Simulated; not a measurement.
**BNH₄ (triplet): one geometry, many settings at distance B1–H4 along a hydrogen transfer = 1.453 Å**

Aim: run BNH₄ (triplet) at one geometry under a spread of methods and options, and see what each costs and gives.

The runs use an electronic-structure code, Gaussian basis; the settings change from run to run.

7 further runs of the same task are left out: 1 for a mislabelled method, 5 that didn't finish, 1 set aside as unsound or not needed.

**1. What is computed**

The geometry derives from fragments relaxed apart (PBE0/def2-TZVP) and kept rigid, so it is no stationary point. A hydrogen atom is moved between rigid fragments.

6 atoms, charge 0, spin multiplicity 3.

Atoms are counted from 1 here; the program's logs count them from 0.

Bond lengths: B1–H2 1.193 Å, B1–H3 1.193 Å, N5–H6 1.040 Å. Angles: H2–B1–H3 120.0°.

**2. MP2 on UHF/cc-pVDZ**

The input, in.yaml:

```yaml
crystal:
  periodic: [false, false, false]
  atoms:
    - {symbol: B, position_ang: [-1.495500, 0.035086, 0.000000]}
    - {symbol: H, position_ang: [-2.092233, 1.068657, 0.000000]}
    - {symbol: H, position_ang: [-2.092233, -0.998486, 0.000000]}
    - {symbol: H, position_ang: [-0.042500, 0.035086, 0.000000]}
    - {symbol: N, position_ang: [1.342500, 0.035086, 0.000000]}
    - {symbol: H, position_ang: [1.611582, -0.969141, 0.000000]}
basis:
  gaussian: {orbitals: cc-pVDZ}
magnetization: {spin_polarized: true, initial_magnetization: 2}
correlation: {method: mp2, electrons: all}
```

Started as:

```bash
> dft run in.yaml --threads 1 --pin off --events-out ev --progress --plain --max-ram 2393MiB
```

Output:

```text
Functional definition: HF
  name "HF"
  cite "Fock, Z. Phys. 61, 126 (1930) doi:10.1007/BF01340294"
  parent pbe
  exchange = exact_x
  correlation = 0
441 factors; integrals over basis functions are off by at most 1.3e-3 eV
mean field evaluation 1: about -2210.7047 eV, gradient 1.3e1 eV
mean field evaluation 2: about -2210.7047 eV, gradient 1.3e1 eV
mean field evaluation 4: about -2212.2042 eV, gradient 2.5e0 eV
mean field evaluation 8: about -2212.3215 eV, gradient 1.9e-1 eV
mean field -2212.32325658 eV, -81.3013801128 hartree, gradient 3.3e-6 eV, S^2 2.045319; 0 other end points of the search recorded, 0 dependent functions left out
reference -2212.32325658 eV, -81.3013801128 hartree; 9, 7 occupied and 39, 41 virtual orbitals, 441 factors
second order -5.90504050 eV of doubles, -0.00000000 eV of singles
Total energy: -2218.22829708 eV, -81.5183863485 hartree
```

Run time: 0.48 s. Hardware: 1 thread of Arm Neoverse N1, shared host.

From the report: ⟨S²⟩ of the determinant 2.045 (pure triplet: 2.00).

**3. CCSD on UHF/cc-pVDZ**

in.yaml: that of step 2 with these lines changed.

```diff
@@ -12,2 +12,4 @@
 magnetization: {spin_polarized: true, initial_magnetization: 2}
-correlation: {method: mp2, electrons: all}
+hamiltonian: {pseudopotentials: {relativity: scalar}}
+correlation: {method: ccsd, electrons: all}
+scf: {lower_state_search: light}
```

Same command.

Output:

```text
Functional definition: HF
  name "HF"
  cite "Fock, Z. Phys. 61, 126 (1930) doi:10.1007/BF01340294"
  parent pbe
  exchange = exact_x
  correlation = 0
441 factors; integrals over basis functions are off by at most 1.3e-3 eV
mean field evaluation 1: about -2211.6305 eV, gradient 1.3e1 eV
mean field evaluation 2: about -2211.6304 eV, gradient 1.3e1 eV
mean field evaluation 4: about -2213.1300 eV, gradient 2.5e0 eV
mean field evaluation 8: about -2213.2474 eV, gradient 1.9e-1 eV
mean field evaluation 16: about -2213.2227 eV, gradient 1.0e0 eV
mean field evaluation 32: about -2210.5195 eV, gradient 5.7e-3 eV
mean field evaluation 64: about -2209.3714 eV, gradient 8.8e0 eV
mean field evaluation 96: about -2210.0216 eV, gradient 3.9e-4 eV
mean field -2213.24917996 eV, -81.3354071694 hartree, gradient 3.3e-6 eV, S^2 2.045303; 2 other end points of the search recorded, 0 dependent functions left out
determinant -2213.24917996 eV, -81.3354071694 hartree, with singles and doubles -2220.34911396 eV, -81.5963249314 hartree
determinant -2210.51946331 eV, -81.2350919327 hartree, with singles and doubles -2217.98140596 eV, -81.5093132672 hartree
determinant -2210.02164363 eV, -81.2167973971 hartree, with singles and doubles -2217.23981082 eV, -81.4820601485 hartree
reference -2213.24917996 eV, -81.3354071694 hartree; 9, 7 occupied and 39, 41 virtual orbitals, 441 factors
second order -5.90513781 eV of doubles, -0.00000000 eV of singles
cycle   1  -7.10003355 eV  change   -1.0e-4 eV  update   1.0e-3
cycle   2  -7.10052871 eV  change   -5.0e-4 eV  update   7.0e-4
cycle   3  -7.10065420 eV  change   -1.3e-4 eV  update   3.4e-4
cycle   4  -7.10062931 eV  change    2.5e-5 eV  update   1.3e-4
cycle   5  -7.10074539 eV  change   -1.2e-4 eV  update   6.1e-5
cycle   6  -7.10083123 eV  change   -8.6e-5 eV  update   3.0e-5
cycle   7  -7.10082863 eV  change    2.6e-6 eV  update   1.5e-5
cycle   8  -7.10079394 eV  change    3.5e-5 eV  update   6.7e-6
cycle   9  -7.10078991 eV  change    4.0e-6 eV  update   1.6e-6
Total energy: -2220.34996987 eV, -81.5963563855 hartree
Relativity: scalar
```

It took 6 s on 1 thread of Arm Neoverse N1, shared host.

From the report: ⟨S²⟩ of the determinant 2.045 (pure triplet: 2.00); correlation -7.1008 eV; T1 0.014; largest double amplitude 0.04.

**4. CCSD/6-31G**

in.yaml: that of step 3 with these lines changed.

```diff
@@ -10,6 +10,6 @@
 basis:
-  gaussian: {orbitals: cc-pVDZ}
+  gaussian: {orbitals: 6-31G}
 magnetization: {spin_polarized: true, initial_magnetization: 2}
-hamiltonian: {pseudopotentials: {relativity: scalar}}
+hamiltonian: {xc: {name: PBE}, pseudopotentials: {relativity: scalar}}
 correlation: {method: ccsd, electrons: all}
-scf: {lower_state_search: light}
+scf: {omitted_lower_state_checks: [cluster_reference]}
```

The command is unchanged.

Output:

```text
Functional definition: PBE
  name "PBE"
  cite "Perdew, Burke & Ernzerhof, Phys. Rev. Lett. 77, 3865 (1996) doi:10.1103/PhysRevLett.77.3865"
  parent pbe
  parameter kappa = 0.804
  parameter beta = 0.06672455060314922
  exchange = pbe_x(kappa = kappa, mu = beta*pi^2/3)
  correlation = pbe_c(beta = beta)
these checks for a lower state are left out or cut short: cluster_reference
386 factors; integrals over basis functions are off by at most 3.0e-4 eV
mean field evaluation 1: about -2220.4386 eV, gradient 2.2e1 eV
mean field evaluation 2: about -2220.4142 eV, gradient 2.2e1 eV
mean field evaluation 4: about -2221.5283 eV, gradient 1.2e1 eV
mean field evaluation 8: about -2222.8685 eV, gradient 2.2e-1 eV
mean field evaluation 16: about -2222.8689 eV, gradient 4.3e-5 eV
mean field evaluation 32: about -2222.8569 eV, gradient 4.8e-1 eV
mean field -2222.86891129 eV, -81.6889257752 hartree, gradient 5.0e-6 eV, S^2 2.005815; 3 other end points of the search recorded, 0 dependent functions left out
reference -2211.62395944 eV, -81.2756814168 hartree; 9, 7 occupied and 17, 19 virtual orbitals, 386 factors
second order -3.85044499 eV of doubles, -0.33978137 eV of singles
cycle   1  -4.57549426 eV  change   -3.8e-1 eV  update   5.6e-2
cycle   2  -4.77272765 eV  change   -2.0e-1 eV  update   2.2e-2
cycle   3  -4.83048290 eV  change   -5.8e-2 eV  update   9.3e-3
cycle   4  -4.83487295 eV  change   -4.4e-3 eV  update   3.7e-3
cycle   5  -4.83617050 eV  change   -1.3e-3 eV  update   1.5e-3
cycle   6  -4.83628096 eV  change   -1.1e-4 eV  update   7.2e-4
cycle   7  -4.83635947 eV  change   -7.9e-5 eV  update   3.1e-4
cycle   8  -4.83642946 eV  change   -7.0e-5 eV  update   1.3e-4
cycle   9  -4.83642800 eV  change    1.5e-6 eV  update   5.2e-5
cycle  10  -4.83641747 eV  change    1.1e-5 eV  update   2.3e-5
cycle  11  -4.83642427 eV  change   -6.8e-6 eV  update   1.1e-5
Total energy: -2216.46038371 eV, -81.4534167306 hartree
Relativity: scalar
Checks for a lower state left out: cluster_reference
```

Wall time 3.2 s (1 thread of Arm Neoverse N1, shared host).

From the report: ⟨S²⟩ of the determinant 2.006 (pure triplet: 2.00); correlation -4.8364 eV; T1 0.019; largest double amplitude 0.05. The orbitals are Kohn-Sham ones, so correlation energy and T1 don't compare with those on Hartree-Fock orbitals.

**5. CCSD on ROHF/cc-pVDZ**

in.yaml: that of step 4 with these lines changed.

```diff
@@ -10,6 +10,5 @@
 basis:
-  gaussian: {orbitals: 6-31G}
-magnetization: {spin_polarized: true, initial_magnetization: 2}
-hamiltonian: {xc: {name: PBE}, pseudopotentials: {relativity: scalar}}
+  gaussian: {orbitals: cc-pVDZ}
+magnetization: {spin_polarized: false, initial_magnetization: 2}
 correlation: {method: ccsd, electrons: all}
-scf: {omitted_lower_state_checks: [cluster_reference]}
+output: {forces: true}
```

Same command.

Output:

```text
Functional definition: HF
  name "HF"
  cite "Fock, Z. Phys. 61, 126 (1930) doi:10.1007/BF01340294"
  parent pbe
  exchange = exact_x
  correlation = 0
441 factors; integrals over basis functions are off by at most 1.3e-3 eV
mean field evaluation 1: about -2210.4353 eV, gradient 1.5e1 eV
mean field evaluation 2: about -2210.4353 eV, gradient 1.5e1 eV
mean field evaluation 4: about -2211.7838 eV, gradient 2.7e0 eV
mean field evaluation 8: about -2211.9559 eV, gradient 1.5e-1 eV
mean field evaluation 16: about -2211.7843 eV, gradient 2.7e0 eV
mean field evaluation 32: about -2206.5828 eV, gradient 1.3e0 eV
mean field evaluation 64: about -2199.4440 eV, gradient 4.0e1 eV
mean field -2211.95649125 eV, -81.2879017355 hartree, gradient 4.6e-6 eV, S^2 2.000000; 4 other end points of the search recorded, 0 dependent functions left out
mean field evaluation 96: about -2210.7047 eV, gradient 1.3e1 eV
determinant -2211.95649125 eV, -81.2879017355 hartree, with singles and doubles -2219.41598240 eV, -81.5620329791 hartree
determinant -2209.10724945 eV, -81.1831940305 hartree, with singles and doubles -2217.10210906 eV, -81.4769997023 hartree
determinant -2208.70410645 eV, -81.1683787985 hartree, with singles and doubles -2216.31219129 eV, -81.4479707595 hartree
reference -2211.95649125 eV, -81.2879017355 hartree; 9, 7 occupied and 39, 41 virtual orbitals, 441 factors
second order -6.09043794 eV of doubles, -0.18487002 eV of singles
cycle   1  -7.45950816 eV  change   -1.7e-5 eV  update   1.3e-3
cycle   2  -7.45996745 eV  change   -4.6e-4 eV  update   9.7e-4
cycle   3  -7.46005214 eV  change   -8.5e-5 eV  update   5.2e-4
cycle   4  -7.46007541 eV  change   -2.3e-5 eV  update   1.8e-4
cycle   5  -7.46027411 eV  change   -2.0e-4 eV  update   6.4e-5
cycle   6  -7.46037583 eV  change   -1.0e-4 eV  update   2.3e-5
cycle   7  -7.46037844 eV  change   -2.6e-6 eV  update   8.8e-6
cycle   8  -7.46036355 eV  change    1.5e-5 eV  update   4.0e-6
cycle   9  -7.46036281 eV  change    7.4e-7 eV  update   1.5e-6
the calculation of the forces begins
Total energy: -2219.41685406 eV, -81.5620650121 hartree
Atom 0 at    -1.495500     0.035086     0.000000 Å, force     1.423993    -0.149857    -0.000000 eV/Å
Atom 1 at    -2.092233     1.068657     0.000000 Å, force    -0.025670     0.381452     0.000000 eV/Å
Atom 2 at    -2.092233    -0.998486     0.000000 Å, force    -0.098038    -0.371993    -0.000000 eV/Å
Atom 3 at    -0.042500     0.035086     0.000000 Å, force    -1.902386    -0.051620    -0.000000 eV/Å
Atom 4 at     1.342500     0.035086     0.000000 Å, force     0.861975     0.669668    -0.000000 eV/Å
Atom 5 at     1.611582    -0.969141     0.000000 Å, force    -0.259874    -0.477650    -0.000000 eV/Å
Dipole moment:    -0.056202    -0.266842    -0.000000 e Å
```

Run time: 14 s. Hardware: 1 thread of Arm Neoverse N1, shared host.

From the report: correlation -7.4604 eV; T1 0.027; largest double amplitude 0.04.

**6. All runs side by side**

```csv
level,correlated,functions,energy (eV),time
MP2 on UHF/cc-pVDZ,all,48,-2218.2283,0.48 s
CCSD on UHF/cc-pVDZ (relativity set),all,48,-2220.3500,6 s
"CCSD/6-31G (on PBE orbitals, relativity set)",all,26,-2216.4604,3.2 s
CCSD on ROHF/cc-pVDZ,all,48,-2219.4169,14 s
```

**7. Summary of results**

```
quantity                       value
    runs                           4
quickest  MP2 on UHF/cc-pVDZ, 0.48 s
 slowest  CCSD on ROHF/cc-pVDZ, 14 s
```

In words: Total energies in different bases, with other cores or another treatment of relativity can't be set against each other. CCSD on ROHF/cc-pVDZ took 28 times as long as MP2 on UHF/cc-pVDZ; the jobs differ in more than the method.
